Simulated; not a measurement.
# H₂O (triplet): one geometry, many settings at distance H1–H2 along a hydrogen transfer = 0.960 Å

Aim: run H₂O (triplet) at one geometry under a spread of methods and options, and see what each costs and gives.

The runs use an electronic-structure code, Gaussian basis; the settings change from run to run.

10 further runs of the same task are left out: 1 for a mislabelled method, 6 that didn't finish, 3 set aside as unsound or not needed.

### 1 The geometry

The geometry derives from fragments relaxed apart (PBE0/def2-TZVP) and kept rigid, so it is no stationary point. A hydrogen atom is moved between rigid fragments.

3 atoms, charge 0, spin multiplicity 3.

Atoms are counted from 1 here; the program's logs count them from 0.

No contacts short enough for the rule that draws bonds.

### 2 BCCD(T) on UHF/6-31++G**

The input, in.yaml:

```yaml
crystal:
  periodic: [false, false, false]
  atoms:
    - {symbol: H, position_ang: [0.000000, 0.000000, -1.065333]}
    - {symbol: H, position_ang: [0.000000, 0.000000, -0.105333]}
    - {symbol: O, position_ang: [0.000000, 0.000000, 1.170667]}
basis:
  gaussian: {orbitals: "6-31++G**", point_charges: [{charge: 1.00, position_ang: [3.400, -0.588, 0.687]}]}
magnetization: {spin_polarized: true, initial_magnetization: 2}
hamiltonian: {pseudopotentials: {relativity: scalar}}
correlation: {method: bccd_t, electrons: outside_noble_gas}
```

Started as:

```sh
$ dft run in.yaml --threads 1 --pin off --events-out ev --progress --plain --max-ram 2393MiB
```

The log of the run, shortened:

```text
Functional definition: HF
  name "HF"
  cite "Fock, Z. Phys. 61, 126 (1930) doi:10.1007/BF01340294"
  parent pbe
[...]
281 factors; integrals over basis functions are off by at most 1.5e-3 eV
[...]
mean field -2065.87256822 eV, -75.9194165833 hartree, gradient 2.9e-6 eV, S^2 2.068030; 10 other end points of the search recorded, 0 dependent functions left out
determinant -2065.87256822 eV, -75.9194165833 hartree, with singles and doubles -2070.46400567 eV, -76.0881487974 hartree
determinant -2065.72381093 eV, -75.9139498537 hartree, with singles and doubles -2070.30126222 eV, -76.0821680858 hartree
determinant -2064.78987368 eV, -75.8796282929 hartree, with singles and doubles -2068.93494602 eV, -76.0319568917 hartree
determinant -2065.87256822 eV, -75.9194165833 hartree, with singles and doubles -2070.48286224 eV, -76.0888417636 hartree
determinant -2065.72381093 eV, -75.9139498537 hartree, with singles and doubles -2070.32013868 eV, -76.0828617830 hartree
1 core orbitals not correlated: weight in the atoms' cores, before any rotation towards them, 1.000 or more for the frozen orbitals, at most 0.000 for the correlated occupied ones
reference -2065.87256822 eV, -75.9194165833 hartree; 5, 3 occupied and 25, 27 virtual orbitals, 281 factors
second order -3.89701689 eV of doubles, -0.00000000 eV of singles
cycle   1  -4.59415811 eV  change    1.6e-2 eV  update   8.2e-3
[...]
cycle   9  -4.59404434 eV  change    5.1e-6 eV  update   8.1e-6
perturbative correction -0.09004851 eV, -0.0033092218 hartree
Total energy: -2070.55666107 eV, -76.0915538205 hartree
Relativity: scalar
```

Wall time 1.2 s (1 thread of Arm Neoverse V1, shared host).

From the report: ⟨S²⟩ of the determinant 2.068 (pure triplet: 2.00); correlation -4.6841 eV; largest double amplitude 0.06.

### 3 MP2 on UHF/STO-3G

The input, in.yaml:

```yaml
crystal:
  periodic: [false, false, false]
  atoms:
    - {symbol: H, position_ang: [0.000000, 0.000000, -1.065333]}
    - {symbol: H, position_ang: [0.000000, 0.000000, -0.105333]}
    - {symbol: O, position_ang: [0.000000, 0.000000, 1.170667]}
basis:
  gaussian: {orbitals: STO-3G}
magnetization: {spin_polarized: true, initial_magnetization: 2}
hamiltonian: {pseudopotentials: {relativity: none}}
correlation: {method: mp2, electrons: valence}
accuracy: high
```

Same command.

The log of the run:

```text
Functional definition: HF
  name "HF"
  cite "Fock, Z. Phys. 61, 126 (1930) doi:10.1007/BF01340294"
  parent pbe
  exchange = exact_x
  correlation = 0
92 factors; integrals over basis functions are off by at most 4.6e-8 eV
mean field evaluation 1: about -2036.0974 eV, gradient 6.9e0 eV
mean field evaluation 2: about -2036.1256 eV, gradient 6.9e0 eV
mean field evaluation 4: about -2036.8246 eV, gradient 8.3e-1 eV
mean field evaluation 8: about -2036.8334 eV, gradient 2.9e-4 eV
mean field evaluation 16: about -2036.4054 eV, gradient 2.1e-2 eV
mean field evaluation 32: about -2036.8266 eV, gradient 4.0e-1 eV
mean field -2036.83336044 eV, -74.8522453809 hartree, gradient 6.4e-8 eV, S^2 2.052315; 8 other end points of the search recorded, 0 dependent functions left out
1 core orbitals not correlated: weight in the atoms' cores, before any rotation towards them, 1.000 or more for the frozen orbitals, at most 0.000 for the correlated occupied ones
reference -2036.83336044 eV, -74.8522453809 hartree; 5, 3 occupied and 1, 3 virtual orbitals, 92 factors
second order -0.42450856 eV of doubles, -0.00000000 eV of singles
Total energy: -2037.25786900 eV, -74.8678457827 hartree
```

Run time: 0.06 s. Hardware: 1 thread of Arm Neoverse V1, shared host.

From the report: ⟨S²⟩ of the determinant 2.052 (pure triplet: 2.00).

### 4 CCSDT/6-31G*

The input, in.yaml:

```yaml
crystal:
  periodic: [false, false, false]
  atoms:
    - {symbol: H, position_ang: [0.000000, 0.000000, -1.065333]}
    - {symbol: H, position_ang: [0.000000, 0.000000, -0.105333]}
    - {symbol: O, position_ang: [0.000000, 0.000000, 1.170667]}
basis:
  gaussian: {orbitals: "6-31G*"}
magnetization: {spin_polarized: true, initial_magnetization: 2}
hamiltonian: {xc: {name: PBE}}
correlation: {method: ccsdt, electrons: outside_noble_gas}
scf: {lower_state_search: full}
```

Same command.

The log of the run, shortened:

```text
Functional definition: PBE
  name "PBE"
  cite "Perdew, Burke & Ernzerhof, Phys. Rev. Lett. 77, 3865 (1996) doi:10.1103/PhysRevLett.77.3865"
  parent pbe
[...]
281 factors; integrals over basis functions are off by at most 1.3e-7 eV
[...]
mean field -2071.59631902 eV, -76.1297605455 hartree, gradient 2.3e-6 eV, S^2 2.008458; 13 other end points of the search recorded, 0 dependent functions left out
1 core orbitals not correlated: weight in the atoms' cores, before any rotation towards them, 1.000 or more for the frozen orbitals, at most 0.000 for the correlated occupied ones
reference -2063.68411989 eV, -75.8389925907 hartree; 5, 3 occupied and 13, 15 virtual orbitals, 281 factors
second order -4.00183800 eV of doubles, -0.23584588 eV of singles
cycle   1  -4.48941509 eV  change   -2.5e-1 eV  update   4.4e-2
[...]
cycle  14  -4.72821665 eV  change    8.8e-7 eV  update   8.9e-7
Total energy: -2068.41233655 eV, -76.0127513478 hartree
```

Wall time 2.3 s (1 thread of Arm Neoverse V1, shared host).

From the report: ⟨S²⟩ of the determinant 2.008 (pure triplet: 2.00); correlation -4.7282 eV; T1 0.017; largest double amplitude 0.11. The orbitals are Kohn-Sham ones, so correlation energy and T1 don't compare with those on Hartree-Fock orbitals.

### 5 CCSDT(Q) on UHF/def2-SVP

The input, in.yaml:

```yaml
crystal:
  periodic: [false, false, false]
  atoms:
    - {symbol: H, position_ang: [0.000000, 0.000000, -1.065333]}
    - {symbol: H, position_ang: [0.000000, 0.000000, -0.105333]}
    - {symbol: O, position_ang: [0.000000, 0.000000, 1.170667]}
basis:
  gaussian: {orbitals: def2-SVP}
magnetization: {spin_polarized: true, initial_magnetization: 2}
correlation: {method: ccsdt_q, electrons: valence}
accuracy: high
```

Launched as before.

The log of the run, shortened:

```text
Functional definition: HF
  name "HF"
  cite "Fock, Z. Phys. 61, 126 (1930) doi:10.1007/BF01340294"
  parent pbe
[...]
387 factors; integrals over basis functions are off by at most 8.3e-9 eV
[...]
mean field -2062.56761354 eV, -75.7979617391 hartree, gradient 2.8e-8 eV, S^2 2.064224; 7 other end points of the search recorded, 0 dependent functions left out
determinant -2062.56761354 eV, -75.7979617391 hartree, with singles and doubles -2067.20109488 eV, -75.9682390377 hartree
determinant -2061.75645707 eV, -75.7681522885 hartree, with singles and doubles -2066.05988135 eV, -75.9263002140 hartree
1 core orbitals not correlated: weight in the atoms' cores, before any rotation towards them, 1.000 or more for the frozen orbitals, at most 0.000 for the correlated occupied ones
reference -2062.56761354 eV, -75.7979617391 hartree; 5, 3 occupied and 18, 20 virtual orbitals, 387 factors
second order -3.93267545 eV of doubles, -0.00000000 eV of singles
cycle   1  -4.36923126 eV  change   -4.4e-1 eV  update   5.4e-2
[...]
cycle  26  -4.70596834 eV  change  -3.6e-10 eV  update  1.4e-10
perturbative correction -0.00610768 eV, -0.0002244530 hartree
Total energy: -2067.27968956 eV, -75.9711273388 hartree
```

Wall time 4.2 s (1 thread of Arm Neoverse V1, shared host).

From the report: ⟨S²⟩ of the determinant 2.064 (pure triplet: 2.00); correlation -4.7121 eV; T1 0.023; largest double amplitude 0.08.

### 6 All runs side by side

| level | correlated | functions | energy (eV) | time |
| --- | --- | --- | --- | --- |
| BCCD(T) on UHF/6-31++G** (beside a point charge, relativity set) | outside noble gas | 31 | -2070.5567 | 1.2 s |
| MP2 on UHF/STO-3G | valence | 7 | -2037.2579 | 0.06 s |
| CCSDT/6-31G* (on PBE orbitals) | outside noble gas | 19 | -2068.4123 | 2.3 s |
| CCSDT(Q) on UHF/def2-SVP | valence | 24 | -2067.2797 | 4.2 s |

### 7 Results

| quantity | value |
| --- | --- |
| runs | 4 |
| quickest | MP2 on UHF/STO-3G, 0.06 s |
| slowest | CCSDT(Q) on UHF/def2-SVP, 4.2 s |

**Reading.** Total energies in different bases, with other cores or another treatment of relativity can't be set against each other. CCSDT(Q) on UHF/def2-SVP took 70 times as long as MP2 on UHF/STO-3G; the jobs differ in more than the method.
